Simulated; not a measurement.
# AlP (triplet): the correlation ladder at distance Al1–P2 = 1.746 Å, 6-31G, part 2 of 2

Gaussian basis; 6-31G, core rule «outside noble gas», up to 10 orbitals frozen. The steps go on from the part before.

## (13) CASSCF and NEVPT2, 4 electrons in 4 orbitals

Input file in.yaml:

```yaml
crystal:
  periodic: [false, false, false]
  atoms:
    - {symbol: Al, position_ang: [0.000000, 0.000000, 0.000000]}
    - {symbol: P, position_ang: [0.000000, 0.000000, 1.746000]}
basis:
  gaussian: {orbitals: 6-31G}
magnetization: {spin_polarized: false, initial_magnetization: 2}
correlation: {method: sc_nevpt2, electrons: outside_noble_gas, active_space: {window: {electrons: 4, orbitals: 4}}}
```

The run is started by

```sh
dft run in.yaml --threads 1 --pin off --events-out ev --progress --plain --max-ram 2393MiB
```

The log of the run:

```text
Functional definition: HF
  name "HF"
  cite "Fock, Z. Phys. 61, 126 (1930) doi:10.1007/BF01340294"
  parent pbe
  exchange = exact_x
  correlation = 0
280 factors; integrals over basis functions are off by at most 1.0e-4 eV
mean field evaluation 1: about -15847.2991 eV, gradient 8.7e0 eV
mean field evaluation 2: about -15847.3060 eV, gradient 8.7e0 eV
mean field evaluation 4: about -15847.8670 eV, gradient 1.7e0 eV
mean field evaluation 8: about -15847.9505 eV, gradient 1.5e-1 eV
mean field evaluation 16: about -15847.9512 eV, gradient 1.3e-4 eV
mean field evaluation 32: about -15846.6228 eV, gradient 6.2e-1 eV
mean field evaluation 64: about -15846.5371 eV, gradient 2.3e-6 eV
mean field -15847.95115063 eV, -582.4014626585 hartree, gradient 9.2e-6 eV, S^2 2.000000; 9 other end points of the search recorded, 0 dependent functions left out
reference -15847.95115063 eV, -582.4014626585 hartree; 15, 13 occupied and 11, 13 virtual orbitals, 280 factors
state -15848.27005775 eV, -582.4131822790 hartree
state -15848.27005775 eV, -582.4131822790 hartree; corrected -15849.78603795 eV, -582.4688935237 hartree
Total energy: -15849.78603795 eV, -582.4688935237 hartree
```

Run time: 0.87 s. Hardware: 1 thread of Arm Neoverse V1, shared host.

From the report: 36 determinants; active occupations 1.95, 1.00, 1.00, 0.04.

## (14) CASSCF and MRCISD+Q, 8 electrons in 8 orbitals

Input file in.yaml:

```yaml
crystal:
  periodic: [false, false, false]
  atoms:
    - {symbol: Al, position_ang: [0.000000, 0.000000, 0.000000]}
    - {symbol: P, position_ang: [0.000000, 0.000000, 1.746000]}
basis:
  gaussian: {orbitals: 6-31G}
magnetization: {spin_polarized: false, initial_magnetization: 2}
correlation: {method: fic_mrcisd_q, electrons: outside_noble_gas, active_space: {window: {electrons: 8, orbitals: 8}, shells: [{species: Al, l: s, shell: 3}, {species: Al, l: p, shell: 3}, {species: P, l: s, shell: 3}, {species: P, l: p, shell: 3}]}}
```

Launched as before.

The log of the run, shortened:

```text
Functional definition: HF
  name "HF"
  cite "Fock, Z. Phys. 61, 126 (1930) doi:10.1007/BF01340294"
  parent pbe
[...]
496 factors; integrals over basis functions are off by at most 6.0e-8 eV
[...]
mean field -15847.95125987 eV, -582.4014666729 hartree, gradient 9.3e-6 eV, S^2 2.000000; 9 other end points of the search recorded, 0 dependent functions left out
reference -15847.95125987 eV, -582.4014666729 hartree; 15, 13 occupied and 11, 13 virtual orbitals, 496 factors
state -15849.48891947 eV, -582.4579746211 hartree
contracted CI cycle   1: correlation 0.00000000 eV, 0.0000000000 hartree, residual 5.16e0 eV
contracted CI cycle   2: correlation -0.71963156 eV, -0.0264459720 hartree, residual 1.07e0 eV
contracted CI cycle   3: correlation -0.75156773 eV, -0.0276196047 hartree, residual 2.39e-1 eV
contracted CI cycle   4: correlation -0.75321720 eV, -0.0276802215 hartree, residual 5.91e-2 eV
contracted CI cycle   5: correlation -0.75331280 eV, -0.0276837346 hartree, residual 1.49e-2 eV
contracted CI cycle   6: correlation -0.75331910 eV, -0.0276839664 hartree, residual 3.47e-3 eV
contracted CI cycle   7: correlation -0.75331942 eV, -0.0276839782 hartree, residual 7.69e-4 eV
state -15849.48891947 eV, -582.4579746211 hartree; corrected -15850.26137117 eV, -582.4863616976 hartree
Total energy: -15850.26137117 eV, -582.4863616976 hartree
Checks for a lower state left out: starts, orbital_swaps
```

It took 3.2 s on 1 thread of Arm Neoverse V1, shared host.

From the report: 1,216 determinants; active occupations 1.99, 1.95, 1.94, 1.01, 0.99, 0.06, 0.04, 0.02.

## (15) CASSCF and NEVPT2, 8 electrons in 8 orbitals

Input file in.yaml:

```yaml
crystal:
  periodic: [false, false, false]
  atoms:
    - {symbol: Al, position_ang: [0.000000, 0.000000, 0.000000]}
    - {symbol: P, position_ang: [0.000000, 0.000000, 1.746000]}
basis:
  gaussian: {orbitals: 6-31G}
magnetization: {spin_polarized: false, initial_magnetization: 2}
correlation: {method: sc_nevpt2, electrons: outside_noble_gas, active_space: {window: {electrons: 8, orbitals: 8}, shells: [{species: Al, l: s, shell: 3}, {species: Al, l: p, shell: 3}, {species: P, l: s, shell: 3}, {species: P, l: p, shell: 3}]}}
```

Launched as before.

The log of the run:

```text
Functional definition: HF
  name "HF"
  cite "Fock, Z. Phys. 61, 126 (1930) doi:10.1007/BF01340294"
  parent pbe
  exchange = exact_x
  correlation = 0
496 factors; integrals over basis functions are off by at most 6.0e-8 eV
mean field evaluation 1: about -15847.2988 eV, gradient 8.7e0 eV
mean field evaluation 2: about -15847.3060 eV, gradient 8.7e0 eV
mean field evaluation 4: about -15847.8671 eV, gradient 1.7e0 eV
mean field evaluation 8: about -15847.9506 eV, gradient 1.6e-1 eV
mean field evaluation 16: about -15847.9513 eV, gradient 1.3e-4 eV
mean field evaluation 32: about -15846.6230 eV, gradient 6.1e-1 eV
mean field -15847.95125987 eV, -582.4014666729 hartree, gradient 9.3e-6 eV, S^2 2.000000; 9 other end points of the search recorded, 0 dependent functions left out
reference -15847.95125987 eV, -582.4014666729 hartree; 15, 13 occupied and 11, 13 virtual orbitals, 496 factors
state -15849.48891947 eV, -582.4579746211 hartree
state -15849.48891947 eV, -582.4579746211 hartree; corrected -15850.02987395 eV, -582.4778543316 hartree
Total energy: -15850.02987395 eV, -582.4778543316 hartree
Checks for a lower state left out: starts, orbital_swaps
```

It took 2.6 s on 1 thread of Arm Neoverse V1, shared host.

From the report: 1,216 determinants; active occupations 1.99, 1.95, 1.94, 1.01, 0.99, 0.06, 0.04, 0.02.

## (16) Full CI

Input file in.yaml:

```yaml
crystal:
  periodic: [false, false, false]
  atoms:
    - {symbol: Al, position_ang: [0.000000, 0.000000, 0.000000]}
    - {symbol: P, position_ang: [0.000000, 0.000000, 1.746000]}
basis:
  gaussian: {orbitals: 6-31G}
magnetization: {spin_polarized: false, initial_magnetization: 2}
correlation: {method: fci, electrons: outside_noble_gas}
```

The command is unchanged.

The log of the run, shortened:

```text
Functional definition: HF
  name "HF"
  cite "Fock, Z. Phys. 61, 126 (1930) doi:10.1007/BF01340294"
  parent pbe
[...]
496 factors; integrals over basis functions are off by at most 6.0e-8 eV
[...]
mean field -15847.95125987 eV, -582.4014666729 hartree, gradient 9.3e-6 eV, S^2 2.000000; 9 other end points of the search recorded, 0 dependent functions left out
[...]
determinant -15847.95125987 eV, -582.4014666729 hartree, with singles and doubles -15850.15796176 eV, -582.4825614717 hartree
determinant -15846.53717979 eV, -582.3495001886 hartree, with singles and doubles -15848.42171317 eV, -582.4187555131 hartree
10 core orbitals not correlated: weight in the atoms' cores, before any rotation towards them, 1.000 or more for the frozen orbitals, at most 0.000 for the correlated occupied ones
reference -15847.95125987 eV, -582.4014666729 hartree; 5, 3 occupied and 11, 13 virtual orbitals, 496 factors
state -15850.26671192 eV, -582.4865579665 hartree
Total energy: -15850.26671192 eV, -582.4865579665 hartree
```

Wall time 6.5 s (1 thread of Arm Neoverse V1, shared host).

From the report: 827,904 determinants, symmetry B2.

## (17) How many determinants matter

Natural occupations of the FCI state about the gap (report; correlated orbitals 1 to 10): 1.982, 1.939, 1.924, 1.008, 0.988, 0.063, 0.042, 0.018, 0.011, 0.008. The count of effectively unpaired electrons, Σ n²(2 − n)², is 2.06; a single determinant of this spin has 2.

## (18) Misses and costs

The yardstick is full CI for this spin, exact in this basis with these frozen cores. Rows without a time come out of other runs: HF, MP2 and CCSD of CCSD(T), CCSDT of CCSDT(Q), CASSCF and MRCISD of the multireference runs.

Differences are taken before rounding.

```csv
method,energy from the lowest RHF (meV),from FCI (meV),time
RHF,0.0,+2315.6,
UHF,-51.3,+2264.3,
RMP2,-1768.0,+547.6,
UMP2,-1768.3,+547.2,
CISD,-2141.9,+173.6,0.84 s
RCCSD,-2207.4,+108.1,
UCCSD,-2210.2,+105.3,
RCCSD(T),-2291.9,+23.6,1.1 s
UCCSD(T),-2291.4,+24.1,1.2 s
BCCD(T),-2287.1,+28.4,1.1 s
RCCSDT,-2313.8,+1.8,
UCCSDT,-2313.9,+1.6,
CISDTQ,-2311.7,+3.9,2.3 s
RCCSDT(Q),-2314.1,+1.5,3.6 s
UCCSDT(Q),-2316.4,-0.8,3.5 s
RCCSDTQ,-2315.5,+0.1,19 s
UCCSDTQ,-2315.7,-0.1,19 s
CASSCF pair,-318.9,+1996.7,
NEVPT2 pair,-1834.9,+480.7,0.87 s
MRCISD pair,-2137.7,+177.8,
MRCISD+Q pair,-2301.2,+14.4,1 s
CASSCF valence,-1537.8,+777.8,
NEVPT2 valence,-2078.7,+236.8,2.6 s
MRCISD valence,-2291.1,+24.5,
MRCISD+Q valence,-2310.2,+5.3,3.2 s
FCI,-2315.6,0,6.5 s
```

Among the levels timed on like hardware and quicker than the yardstick, those that no quicker one beats, quickest first: CISD (0.84 s, +173.6 meV); MRCISD+Q pair (1 s, +14.4 meV); CISDTQ (2.3 s, +3.9 meV); UCCSDT(Q) (3.5 s, -0.8 meV).

## (19) Summary of results

What follows sums up all 2 parts.

| quantity | value |
| --- | --- |
| FCI below the RHF energy | -2.3156 eV |
| RMP2 from FCI | +547.6 meV |
| UMP2 from FCI | +547.2 meV |
| RCCSD from FCI | +108.1 meV |
| RCCSD(T) from FCI | +23.6 meV |
| UCCSD(T) from FCI | +24.1 meV |
| RCCSDT(Q) from FCI | +1.5 meV |
| UCCSDT(Q) from FCI | -0.8 meV |
| NEVPT2 pair from FCI | +480.7 meV |
| MRCISD+Q pair from FCI | +14.4 meV |
| NEVPT2 valence from FCI | +236.8 meV |
| levels within 1 kcal/mol (43 meV) | RCCSD(T), UCCSD(T), BCCD(T), RCCSDT, UCCSDT, CISDTQ, RCCSDT(Q), UCCSDT(Q), RCCSDTQ, UCCSDTQ, MRCISD+Q pair, MRCISD valence, MRCISD+Q valence |
| T1 diagnostic | 0.042 |
| effectively unpaired electrons | 2.06 |

RCCSD(T) misses by +23.6 meV, 1.0 % of the correlation energy. The occupations are near whole numbers, but T1 = 0.042 shows that the orbitals relax strongly. Of the multireference levels listed MRCISD+Q valence comes nearest in total energy (+5.3 meV), which doesn't show that its space is the better one. These misses are within one basis, not against nature; the frozen cores of restricted and unrestricted runs differ, which can shift their rows.

UCCSDT(Q) reaches 0.8 meV from the reference in 3.5 s, where FCI took 6.5 s; the quickest level in the cost chart, CISD, takes 0.84 s and misses by 173.6 meV.
